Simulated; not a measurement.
Results of PBE-D3(BJ) (plane waves, PAW) for rock-salt BaSe.

Numerical settings: plane-wave cutoff 520 eV, 10×10×10 k mesh, Fermi–Dirac smearing 0.01 eV, scalar-relativistic PAW data made under PBE.

Response to compression and expansion:

| V (Å³/atom) | P (GPa) | direct gap at Γ (eV) | smallest gap on the k mesh (eV) |
|---|---|---|---|
| 33.441 | 2.77 | 3.457 | 1.853 |
| 34.153 | 1.74 | 3.357 | 1.894 |
| 34.864 | 0.82 | 3.262 | 1.931 |
| 35.576 | 0.00 | 3.170 | 1.966 |
| 36.287 | -0.74 | 3.083 | 1.998 |
| 36.999 | -1.40 | 2.999 | 2.027 |
| 37.710 | -1.99 | 2.918 | 2.054 |

The fundamental gap (1.97 eV at the equilibrium volume, with added k points) lies elsewhere than Γ–Γ.

Measured, for comparison: band gap 3.42 eV (2 K, zero-point motion not removed, indirect Γ–X, single crystal, as cited; as tabulated in Sobolev et al. (2017), doi:10.1007/s10812-017-0427-1).

Spin–orbit coupling is not included.

The program is a quantum-chemistry and plane-wave code.
